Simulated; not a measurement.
**Property card for SiC**

SiC:
```xyz
8
Lattice="3.0781 0.0000 0.0000 -1.5390 2.6657 0.0000 0.0000 0.0000 10.0762" Properties=species:S:1:pos:R:3 pbc="T T T"
Si     1.5390     0.8886     9.4498
Si     0.0000     1.7771     4.4117
Si     0.0000     0.0000     6.9315
Si     0.0000     0.0000     1.8934
C      1.5390     0.8886     7.5552
C      0.0000     1.7771     2.5171
C      0.0000     0.0000     5.0426
C      0.0000     0.0000     0.0045
```

Space group P6_3mc (No. 186), 4H polytype; conventional cell a = b = 3.078 Å, c = 10.076 Å, α = β = 90.00°, γ = 120.00°.

Method: DFT-PBEsol with PAW potentials. Geometry: relaxed at this level of theory. Other levels are named where they apply.

### Cell and energy

Volume per atom: 10.33 Å³
Density: 3.22 g/cm³
Formation energy from the elements (no fitted shifts): -0.26 eV/atom

### Electronic structure

Band gap: 2.12 eV (indirect)
Valence-band maximum: at Γ
Conduction-band minimum: at M (3 equivalent valleys)
Smallest direct gap on the standard path: 3.25 eV
Electron effective mass: 0.28, 0.31, 0.56 mₑ (principal values)
Hole effective mass, band 1 of 2 at the edge: 3.6 along x, 1.6 along z (mₑ)
Hole effective mass, band 2 of 2 at the edge: 0.31 along x, 1.6 along z (mₑ)
HSE06 gap on the PBEsol cell: 3.14 eV

### Mechanics

- Bulk modulus (Birch–Murnaghan fit): 222 GPa
- Pressure derivative B′: 3.9
- Elastic constants (relaxed ions, GPa): C11 = 497, C12 = 114, C13 = 58.7, C33 = 545, C44 = 157
- Mechanical stability: stable (all eigenvalues of C positive)
- Hill bulk and shear moduli: 223 and 186 GPa
- Young's modulus: 436 GPa
- Poisson's ratio: 0.17
- Debye temperature from the elastic constants: 1140 K
- Piezoelectric stress constants (proper, relaxed ions, C/m²): e15 = e24 = 0.05, e31 = e32 = 0.11, e33 = -0.26

### Dielectric response

Electronic dielectric constant ε∞ (DFPT): 7.09 (xx = yy), 7.40 (zz)
Born charges (a third of the trace): Si +2.68 to +2.78, C -2.73 e
Largest static χ(2) component: 23 pm/V

Measured values beside these (the calculation is for a static lattice, so differences also hold thermal and zero-point effects unless the basis says static lattice):

| quantity | measured | PBEsol | basis and source |
|---|---|---|---|
| gap (eV) | 3.26 | 2.12; HSE06 3.14 | temperature not stated; as given in Daiki Deguchi, Kazunori Sato, Hiori Kino et al., Japanese Journal of Applied Physics (2016), arXiv:1512.06930 |

Symmetry was held in the PBEsol relaxation. Signs of piezoelectric constants follow the polarity of the cell as given. The references are the lowest solids computed at this level, not always the standard phases.

Potentials: the earlier of the program's two PAW sets. The files were generated under PBE; for other functionals the program regenerates the frozen cores, and for LDA and PBEsol the local potential too.
